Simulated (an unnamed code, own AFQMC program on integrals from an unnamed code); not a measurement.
# BPN (quartet): AFQMC on the coupled-cluster ladder at scale of all distances = 2.019, cc-pVDZ

How near does AFQMC come to the top of the ladder for BPN (quartet)?

Method: cc-pVDZ, frozen cores; program: unnamed code, Gaussian basis, and an in-house AFQMC program on its integrals; all values are calculated.

The runs, in order: PBE (unrestricted); r2SCAN (unrestricted); PBE0 (unrestricted); B3LYP (unrestricted); wB97M-V (unrestricted); B2PLYP (unrestricted); CCSD(T) on UHF; CCSDT(Q) on UHF; Phaseless AFQMC, CISD trial on UHF; CCSD(T) on ROHF; Phaseless AFQMC, CISD trial on ROHF; Phaseless AFQMC, single-determinant trial on ROHF.

5 further runs of the same task are left out: 5 that didn't finish.

### 1 The geometry

The geometry derives from a PBE0/def2-TZVP stationary point (not a proven minimum). All distances are scaled together.

3 atoms, charge 0, spin multiplicity 4.

Atoms are counted from 1 here; the program's logs count them from 0.

No contacts short enough for the rule that draws bonds.

### 2 PBE (unrestricted)

in.yaml

```yaml
crystal:
  periodic: [false, false, false]
  atoms:
    - {symbol: N, position_ang: [0.000000, 0.000000, -3.034894]}
    - {symbol: B, position_ang: [0.000000, 0.000000, -0.341749]}
    - {symbol: P, position_ang: [0.000000, 0.000000, 3.376643]}
basis:
  gaussian: {orbitals: cc-pVDZ}
magnetization: {spin_polarized: true, initial_magnetization: 3}
hamiltonian: {xc: {name: PBE}}
output: {orbitals: {seedname: orbitals}}
```

Command:

```bash
$ dft run in.yaml --threads 1 --pin off --events-out ev --progress --plain --max-ram 1843MiB
```

What it wrote:

```text
Functional definition: PBE
  name "PBE"
  cite "Perdew, Burke & Ernzerhof, Phys. Rev. Lett. 77, 3865 (1996) doi:10.1103/PhysRevLett.77.3865"
  parent pbe
  parameter kappa = 0.804
  parameter beta = 0.06672455060314922
  exchange = pbe_x(kappa = kappa, mu = beta*pi^2/3)
  correlation = pbe_c(beta = beta)
461 factors; integrals over basis functions are off by at most 5.9e-4 eV
mean field evaluation 1: about -11406.6503 eV, gradient 5.2e1 eV
mean field evaluation 2: about -11155.4708 eV, gradient 7.3e1 eV
mean field evaluation 4: about -11261.5159 eV, gradient 1.0e2 eV
mean field evaluation 8: about -11433.0032 eV, gradient 5.8e0 eV
mean field evaluation 16: about -11435.0808 eV, gradient 2.1e-1 eV
mean field evaluation 32: about -11428.9807 eV, gradient 1.5e1 eV
mean field evaluation 64: about -11406.6503 eV, gradient 5.2e1 eV
mean field evaluation 96: about -11434.5462 eV, gradient 2.6e0 eV
mean field evaluation 128: about -11429.0299 eV, gradient 1.1e1 eV
mean field evaluation 160: about -11434.2812 eV, gradient 6.7e0 eV
mean field evaluation 192: about -11435.0762 eV, gradient 6.5e-1 eV
mean field evaluation 224: about -11429.3447 eV, gradient 1.0e1 eV
mean field evaluation 256: about -11435.0507 eV, gradient 2.6e-1 eV
mean field evaluation 288: about -11432.7629 eV, gradient 7.0e0 eV
mean field evaluation 320: about -11435.0086 eV, gradient 1.5e0 eV
mean field -11435.08855893 eV, -420.2317535591 hartree, gradient 2.1e-6 eV, S^2 5.051724; 19 other end points of the search recorded, 0 dependent functions left out
reference -11435.08859074 eV, -420.2317547284 hartree; 15, 12 occupied and 31, 34 virtual orbitals, 461 factors
Total energy: -11435.08859074 eV, -420.2317547284 hartree
```

Run time: 13 s. Hardware: 1 thread of Arm Neoverse V2, shared host.

From the report: ⟨S²⟩ of the determinant 5.052 (pure quartet: 3.75). The determinant is far from a pure spin state, so its energy mixes those of several spin states (harmless only where they are near-degenerate, as at dissociation).

### 3 r2SCAN (unrestricted)

Changes to in.yaml since step 2:

```diff
@@ -9,3 +9,2 @@
 magnetization: {spin_polarized: true, initial_magnetization: 3}
-hamiltonian: {xc: {name: PBE}}
-output: {orbitals: {seedname: orbitals}}
+hamiltonian: {xc: {name: r2SCAN}}
```

Launched as before.

What it wrote, shortened:

```text
Functional definition: r2SCAN
  name "r2SCAN"
  cite "Furness, Kaplan, Ning, Perdew & Sun, J. Phys. Chem. Lett. 11, 8208 (2020) doi:10.1021/acs.jpclett.0c02405"
  cite "Furness, Kaplan, Ning, Perdew & Sun, J. Phys. Chem. Lett. 11, 9248 (2020) doi:10.1021/acs.jpclett.0c03077"
  parent r2scan
[...]
461 factors; integrals over basis functions are off by at most 5.9e-4 eV
[...]
mean field -11440.58360568 eV, -420.4336928027 hartree, gradient 1.5e-6 eV, S^2 5.276705; 22 other end points of the search recorded, 0 dependent functions left out
reference -11440.58361490 eV, -420.4336931416 hartree; 15, 12 occupied and 31, 34 virtual orbitals, 461 factors
Total energy: -11440.58361490 eV, -420.4336931416 hartree
```

It took 51 s on 1 thread of Arm Neoverse V2, shared host.

From the report: ⟨S²⟩ of the determinant 5.277 (pure quartet: 3.75). The determinant is far from a pure spin state, so its energy mixes those of several spin states (harmless only where they are near-degenerate, as at dissociation).

### 4 PBE0 (unrestricted)

Changes to in.yaml since step 3:

```diff
@@ -9,2 +9,3 @@
 magnetization: {spin_polarized: true, initial_magnetization: 3}
-hamiltonian: {xc: {name: r2SCAN}}
+hamiltonian: {xc: {name: PBE0}}
+output: {orbitals: {seedname: orbitals}}
```

The command is unchanged.

What it wrote, shortened:

```text
Functional definition: PBE0
  name "PBE0"
  cite "Adamo & Barone, J. Chem. Phys. 110, 6158 (1999) doi:10.1063/1.478522"
  cite "Perdew, Burke & Ernzerhof, Phys. Rev. Lett. 77, 3865 (1996) doi:10.1103/PhysRevLett.77.3865"
  parent pbe
[...]
461 factors; integrals over basis functions are off by at most 5.9e-4 eV
[...]
mean field -11436.22842208 eV, -420.2736427575 hartree, gradient 1.0e-6 eV, S^2 5.320516; 23 other end points of the search recorded, 0 dependent functions left out
reference -11436.22844626 eV, -420.2736436458 hartree; 15, 12 occupied and 31, 34 virtual orbitals, 461 factors
Total energy: -11436.22844626 eV, -420.2736436458 hartree
```

Run time: 24 s. Hardware: 1 thread of Arm Neoverse V2, shared host.

From the report: ⟨S²⟩ of the determinant 5.321 (pure quartet: 3.75). The determinant is far from a pure spin state, so its energy mixes those of several spin states (harmless only where they are near-degenerate, as at dissociation).

### 5 B3LYP (unrestricted)

Changes to in.yaml since step 4:

```diff
@@ -9,3 +9,2 @@
 magnetization: {spin_polarized: true, initial_magnetization: 3}
-hamiltonian: {xc: {name: PBE0}}
-output: {orbitals: {seedname: orbitals}}
+hamiltonian: {xc: {name: B3LYP}}
```

Launched as before.

What it wrote, shortened:

```text
Functional definition: B3LYP
  name "B3LYP"
  cite "Stephens, Devlin, Chabalowski & Frisch, J. Phys. Chem. 98, 11623 (1994) doi:10.1021/j100096a001"
  cite "Becke, Phys. Rev. A 38, 3098 (1988) doi:10.1103/PhysRevA.38.3098"
  cite "Lee, Yang & Parr, Phys. Rev. B 37, 785 (1988) doi:10.1103/PhysRevB.37.785"
  cite "Vosko, Wilk & Nusair, Can. J. Phys. 58, 1200 (1980) doi:10.1139/p80-159"
[...]
461 factors; integrals over basis functions are off by at most 5.9e-4 eV
[...]
mean field -11443.14010873 eV, -420.5276425569 hartree, gradient 1.3e-6 eV, S^2 5.257895; 25 other end points of the search recorded, 0 dependent functions left out
reference -11443.14034046 eV, -420.5276510729 hartree; 15, 12 occupied and 31, 34 virtual orbitals, 461 factors
Total energy: -11443.14034046 eV, -420.5276510729 hartree
```

Run time: 23 s. Hardware: 1 thread of Arm Neoverse V2, shared host.

From the report: ⟨S²⟩ of the determinant 5.258 (pure quartet: 3.75). The determinant is far from a pure spin state, so its energy mixes those of several spin states (harmless only where they are near-degenerate, as at dissociation).

### 6 wB97M-V (unrestricted)

Changes to in.yaml since step 5:

```diff
@@ -9,2 +9,3 @@
 magnetization: {spin_polarized: true, initial_magnetization: 3}
-hamiltonian: {xc: {name: B3LYP}}
+hamiltonian: {xc: {name: wB97M-V}}
+output: {orbitals: {seedname: orbitals}}
```

The command is unchanged.

What it wrote, shortened:

```text
Functional definition: wB97M-V
  name "wB97M-V"
  cite "Mardirossian & Head-Gordon, J. Chem. Phys. 144, 214110 (2016) doi:10.1063/1.4952647"
  cite "Becke, J. Chem. Phys. 107, 8554 (1997) doi:10.1063/1.475007"
  cite "Vydrov & Van Voorhis, J. Chem. Phys. 133, 244103 (2010) doi:10.1063/1.3521275"
  # Of w^i u^j: cxij and so on, Table III.
[...]
  gx(w, u) = 1 - cx + cx01*u + cx10*w
  gss(w, u) = css00 + css04*u^4 + css10*w + css20*w^2 + css43*w^4*u^3
  gos(w, u) = cos00 + cos10*w + (cos20 + cos21*u)*w^2 + (cos60 + cos61*u)*w^6
[...]
      + integral(e_c_pw_mod_opposite_spin*gos(b97_w_opposite, b97_u_opposite)) + vv10(b, c)
461 factors; integrals over basis functions are off by at most 5.9e-4 eV
128 factors; integrals over basis functions are off by at most 1.7e-5 eV
[...]
mean field -11441.04023036 eV, -420.4504734500 hartree, gradient 4.3e-6 eV, S^2 5.354984; 19 other end points of the search recorded, 0 dependent functions left out
reference -11441.04026444 eV, -420.4504747027 hartree; 15, 12 occupied and 31, 34 virtual orbitals, 461 factors
Total energy: -11441.04026444 eV, -420.4504747027 hartree
```

Run time: 69 s. Hardware: 1 thread of Arm Neoverse V2, shared host.

From the report: ⟨S²⟩ of the determinant 5.355 (pure quartet: 3.75). The determinant is far from a pure spin state, so its energy mixes those of several spin states (harmless only where they are near-degenerate, as at dissociation).

### 7 B2PLYP (unrestricted)

Changes to in.yaml since step 6:

```diff
@@ -9,3 +9,3 @@
 magnetization: {spin_polarized: true, initial_magnetization: 3}
-hamiltonian: {xc: {name: wB97M-V}}
-output: {orbitals: {seedname: orbitals}}
+hamiltonian: {xc: {name: B2PLYP}}
+correlation: {electrons: outside_noble_gas}
```

The command is unchanged.

What it wrote, shortened:

```text
Functional definition: B2PLYP
  name "B2PLYP"
  cite "Grimme, J. Chem. Phys. 124, 034108 (2006) doi:10.1063/1.2148954"
  cite "Becke, Phys. Rev. A 38, 3098 (1988) doi:10.1103/PhysRevA.38.3098"
  cite "Lee, Yang & Parr, Phys. Rev. B 37, 785 (1988) doi:10.1103/PhysRevB.37.785"
[...]
461 factors; integrals over basis functions are off by at most 5.9e-4 eV
[...]
mean field -11435.36082063 eV, -420.2417589921 hartree, gradient 4.5e-6 eV, S^2 5.496410; 19 other end points of the search recorded, 0 dependent functions left out
7 core orbitals not correlated: weight in the atoms' cores, before any rotation towards them, 1.000 or more for the frozen orbitals, at most 0.000 for the correlated occupied ones
reference -11435.36096819 eV, -420.2417644150 hartree; 8, 5 occupied and 31, 34 virtual orbitals, 461 factors
second order -5.88180078 eV of doubles, -0.00000000 eV of singles
Total energy: -11436.94905440 eV, -420.3001255068 hartree
```

Run time: 27 s. Hardware: 1 thread of Arm Neoverse V2, shared host.

From the report: ⟨S²⟩ of the determinant 5.496 (pure quartet: 3.75). The determinant is far from a pure spin state, so its energy mixes those of several spin states (harmless only where they are near-degenerate, as at dissociation).

### 8 CCSD(T) on UHF

Changes to in.yaml since step 7:

```diff
@@ -9,3 +9,2 @@
 magnetization: {spin_polarized: true, initial_magnetization: 3}
-hamiltonian: {xc: {name: B2PLYP}}
-correlation: {electrons: outside_noble_gas}
+correlation: {method: ccsd_t, electrons: outside_noble_gas, hamiltonian_folder: ham}
```

The command is unchanged.

What it wrote, shortened:

```text
Functional definition: HF
  name "HF"
  cite "Fock, Z. Phys. 61, 126 (1930) doi:10.1007/BF01340294"
  parent pbe
[...]
461 factors; integrals over basis functions are off by at most 5.9e-4 eV
[...]
mean field -11417.79090029 eV, -419.5960763289 hartree, gradient 3.8e-8 eV, S^2 5.819375; 62 other end points of the search recorded, 0 dependent functions left out
determinant -11417.79090029 eV, -419.5960763289 hartree, with singles and doubles -11424.04001349 eV, -419.8257270032 hartree
determinant -11417.75940513 eV, -419.5949189034 hartree, with singles and doubles -11424.04444152 eV, -419.8258897303 hartree
determinant -11417.74871346 eV, -419.5945259917 hartree, with singles and doubles -11424.01799339 eV, -419.8249177797 hartree
determinant -11417.74548656 eV, -419.5944074052 hartree, with singles and doubles -11424.19425064 eV, -419.8313951139 hartree
[...]
determinant -11417.06115742 eV, -419.5692587732 hartree, with singles and doubles -11423.91319619 eV, -419.8210665536 hartree
determinant -11417.04692958 eV, -419.5687359099 hartree, with singles and doubles -11423.91340897 eV, -419.8210743730 hartree
7 core orbitals not correlated: weight in the atoms' cores, before any rotation towards them, 1.000 or more for the frozen orbitals, at most 0.000 for the correlated occupied ones
reference -11417.74548656 eV, -419.5944074052 hartree; 8, 5 occupied and 31, 34 virtual orbitals, 461 factors
second order -4.52054555 eV of doubles, -0.00000000 eV of singles
cycle   1  -6.49315057 eV  change    4.0e-6 eV  update   4.2e-6
[...]
cycle   3  -6.49313897 eV  change    7.3e-6 eV  update   3.2e-6
perturbative correction -0.35265700 eV, -0.0129599058 hartree
WARN: the results are in doubt because among natural orbitals the method converges to other amplitudes
Total energy: -11424.59128253 eV, -419.8459857668 hartree
In doubt: among natural orbitals the method converges to other amplitudes
```

It took 38 s on 1 thread of Arm Neoverse V2, shared host.

From the report: ⟨S²⟩ of the determinant 5.653 (pure quartet: 3.75); correlation -6.8458 eV; T1 0.024; largest double amplitude 0.28. The determinant is far from a pure spin state, so its energy mixes those of several spin states (harmless only where they are near-degenerate, as at dissociation). The program marks this result as in doubt; its last lines say why.

This run also writes the integrals to the folder ham.

### 9 CCSDT(Q) on UHF

Changes to in.yaml since step 8:

```diff
@@ -9,2 +9,2 @@
 magnetization: {spin_polarized: true, initial_magnetization: 3}
-correlation: {method: ccsd_t, electrons: outside_noble_gas, hamiltonian_folder: ham}
+correlation: {method: ccsdt_q, electrons: outside_noble_gas}
```

Same command.

What it wrote, shortened:

```text
Functional definition: HF
  name "HF"
  cite "Fock, Z. Phys. 61, 126 (1930) doi:10.1007/BF01340294"
  parent pbe
[...]
810 factors; integrals over basis functions are off by at most 1.2e-7 eV
[...]
mean field -11417.79096479 eV, -419.5960786994 hartree, gradient 3.8e-8 eV, S^2 5.819376; 50 other end points of the search recorded, 0 dependent functions left out
determinant -11417.79096479 eV, -419.5960786994 hartree, with singles and doubles -11424.04007763 eV, -419.8257293605 hartree
determinant -11417.75951617 eV, -419.5949229840 hartree, with singles and doubles -11424.04456290 eV, -419.8258941909 hartree
determinant -11417.74881653 eV, -419.5945297793 hartree, with singles and doubles -11424.01810908 eV, -419.8249220310 hartree
determinant -11417.74553932 eV, -419.5944093440 hartree, with singles and doubles -11424.19430317 eV, -419.8313970444 hartree
[...]
determinant -11417.06120396 eV, -419.5692604833 hartree, with singles and doubles -11423.91324589 eV, -419.8210683800 hartree
determinant -11417.04704944 eV, -419.5687403144 hartree, with singles and doubles -11423.91352834 eV, -419.8210787597 hartree
[...]
7 core orbitals not correlated: weight in the atoms' cores, before any rotation towards them, 1.000 or more for the frozen orbitals, at most 0.000 for the correlated occupied ones
reference -11417.74553932 eV, -419.5944093440 hartree; 8, 5 occupied and 31, 34 virtual orbitals, 810 factors
second order -4.52054751 eV of doubles, -0.00000000 eV of singles
cycle   1  -5.60824108 eV  change    -1.1e0 eV  update   9.7e-2
[...]
cycle  34  -7.36104008 eV  change   -5.7e-7 eV  update   5.6e-7
perturbative correction -0.18245648 eV, -0.0067051519 hartree
WARN: the results are in doubt because among natural orbitals the method converges to other amplitudes
Total energy: -11425.28903587 eV, -419.8716277293 hartree
In doubt: among natural orbitals the method converges to other amplitudes
```

Run time: 2.8 min. Hardware: 1 thread of Arm Neoverse V2, shared host; peak memory 0.65 GiB.

From the report: ⟨S²⟩ of the determinant 5.653 (pure quartet: 3.75); correlation -7.5435 eV; T1 0.042; largest double amplitude 0.72. The determinant is far from a pure spin state, so its energy mixes those of several spin states (harmless only where they are near-degenerate, as at dissociation). Mind the lines of doubt at the end of the log.

### 10 Phaseless AFQMC, CISD trial on UHF

It reads the integrals that the CCSD(T) run on this determinant wrote.

Command:

```bash
$ afqmc ham --method phaseless --trial cisd --walkers 60 --populations 1 --least-time 40 --time-step 0.005 --steps-per-block 50 --equilibration-blocks 40 --max-blocks 300 --target-error 0.00086 --factor-cut 1e-05 --start spin_pure --seed 5393 --release-times 0.24,0.51,0.99,1.62,2.4 --release-step 0.03 --release-every 4 --taylor-order 6
```

What it wrote:

```text
orbitals 39  electrons 8 5  factors 245 of 461
reference energy -419.59440741 Eh
CCSD correlation -0.23861457 Eh in 24 cycles, weight of the determinant in the CISD state 0.7152
energy of the start -419.807640 Eh
 block  time / (1/Eh)  mean weight  energy / Eh
     1     0.250  1.0018  -419.814628
     2     0.500  0.9994  -419.820418
     3     0.750  0.9991  -419.825966
     4     1.000  0.9982  -419.829229
     5     1.250  1.0019  -419.827819
     6     1.500  1.0006  -419.836998
     7     1.750  1.0007  -419.840888
     8     2.000  1.0005  -419.844804
     9     2.250  1.0004  -419.843199
    10     2.500  0.9995  -419.838627
    17     4.250  1.0016  -419.840889
    25     6.250  0.9991  -419.846313
    33     8.250  0.9991  -419.847876
    41    10.250  0.9997  -419.852596
    49    12.250  1.0008  -419.848117
    57    14.250  1.0022  -419.845731
    65    16.250  1.0005  -419.837157
    73    18.250  0.9975  -419.858959
    81    20.250  1.0012  -419.841793
    89    22.250  1.0002  -419.842463
    97    24.250  0.9981  -419.851204
   105    26.250  1.0007  -419.849627
   113    28.250  0.9916  -419.837577
   121    30.250  1.0000  -419.850865
   129    32.250  0.9995  -419.838082
   137    34.250  1.0048  -419.840226
   145    36.250  1.0004  -419.843170
   153    38.250  1.0016  -419.843618
   161    40.250  0.9991  -419.834049
   169    42.250  1.0009  -419.849764
   177    44.250  1.0021  -419.852078
   185    46.250  1.0006  -419.848871
   193    48.250  0.9998  -419.836915
   201    50.250  0.9986  -419.846656
   209    52.250  1.0012  -419.870363
   217    54.250  0.9990  -419.849248
   225    56.250  0.9993  -419.835975
   233    58.250  1.0004  -419.859924
   241    60.250  1.0002  -419.847022
   249    62.250  1.0021  -419.867783
   257    64.250  0.9990  -419.847658
   265    66.250  0.9952  -419.830523
   273    68.250  1.0002  -419.843335
   281    70.250  0.9978  -419.838145
   289    72.250  1.0006  -419.848439
   297    74.250  1.0018  -419.854007
   305    76.250  1.0036  -419.864940
   313    78.250  1.0026  -419.842669
   321    80.250  1.0003  -419.845980
   329    82.250  0.9990  -419.860612
   337    84.250  0.9990  -419.851105
blocks merged  error / Eh  count
     1  0.000550  300
     2  0.000676  150
     4  0.000796  75
     8  0.000954  37
    16  0.001119  18
    32  0.000957  9
released: time / (1/Eh)  energy / Eh  error  mean overlap
  0.24  -419.846600  0.001367  0.9982
  0.51  -419.847458  0.001291  0.9895
  0.99  -419.847986  0.001520  0.9864
  1.62  -419.851591  0.002207  0.9274
  2.40  -419.851446  0.002799  0.9073
energy -419.845522 +/- 0.001119 Eh
```

Hardware: 1 thread of Arm Neoverse V2, shared host.

Energy -11424.5787 ± 0.0304 eV. Caveats: constraint bias not in the error; other amplitudes.

### 11 CCSD(T) on ROHF

Changes to in.yaml since step 9:

```diff
@@ -8,3 +8,3 @@
   gaussian: {orbitals: cc-pVDZ}
-magnetization: {spin_polarized: true, initial_magnetization: 3}
-correlation: {method: ccsdt_q, electrons: outside_noble_gas}
+magnetization: {spin_polarized: false, initial_magnetization: 3}
+correlation: {method: ccsd_t, electrons: outside_noble_gas, hamiltonian_folder: ham}
```

Command:

```bash
$ dft run in.yaml --threads 1 --pin off --events-out ev --progress --plain --max-ram 1843MiB
```

What it wrote, shortened:

```text
Functional definition: HF
  name "HF"
  cite "Fock, Z. Phys. 61, 126 (1930) doi:10.1007/BF01340294"
  parent pbe
[...]
461 factors; integrals over basis functions are off by at most 5.9e-4 eV
[...]
mean field -11413.93964894 eV, -419.4545454524 hartree, gradient 4.9e-6 eV, S^2 3.750000; 72 other end points of the search recorded, 0 dependent functions left out
[...]
determinant -11413.93964894 eV, -419.4545454524 hartree, with singles and doubles -11422.46480368 eV, -419.7678391106 hartree
determinant -11413.54327208 eV, -419.4399788716 hartree, with singles and doubles -11422.72317031 eV, -419.7773339089 hartree
determinant -11413.46238325 eV, -419.4370062617 hartree, with singles and doubles -11422.82190048 eV, -419.7809621759 hartree
determinant -11413.41578795 eV, -419.4352939162 hartree, with singles and doubles -11422.57847413 eV, -419.7720164226 hartree
[...]
determinant -11413.46238325 eV, -419.4370062617 hartree, with singles and doubles -11422.90357065 eV, -419.7839634993 hartree
determinant -11413.41578795 eV, -419.4352939162 hartree, with singles and doubles -11422.71075788 eV, -419.7768777608 hartree
unrestricted determinant -11417.79090029 eV, -419.5960763289 hartree, S^2 5.8194
7 core orbitals not correlated: weight in the atoms' cores, before any rotation towards them, 1.000 or more for the frozen orbitals, at most 0.000 for the correlated occupied ones
reference -11413.54327208 eV, -419.4399788716 hartree; 8, 5 occupied and 31, 34 virtual orbitals, 461 factors
second order -6.59596034 eV of doubles, -0.19182475 eV of singles
cycle   1  -9.38262329 eV  change   -8.0e-7 eV  update   5.1e-6
[...]
cycle   4  -9.38263921 eV  change   -6.4e-6 eV  update   2.6e-6
perturbative correction -0.38847511 eV, -0.0142761968 hartree
WARN: in the space of 9 natural orbitals, full CI finds another state of this spin 1.845 eV below this run's state, or below the method's energy where it doesn't find this run's state
Total energy: -11423.31438640 eV, -419.7990606997 hartree
```

Wall time 40 s (1 thread of Arm Neoverse V2, shared host); peak memory 0.29 GiB.

From the report: correlation -9.7711 eV; T1 0.118; largest double amplitude 0.29. The report marks this result as in doubt.

This run also writes the integrals to the folder ham.

(Continued in part 2 of 2.)
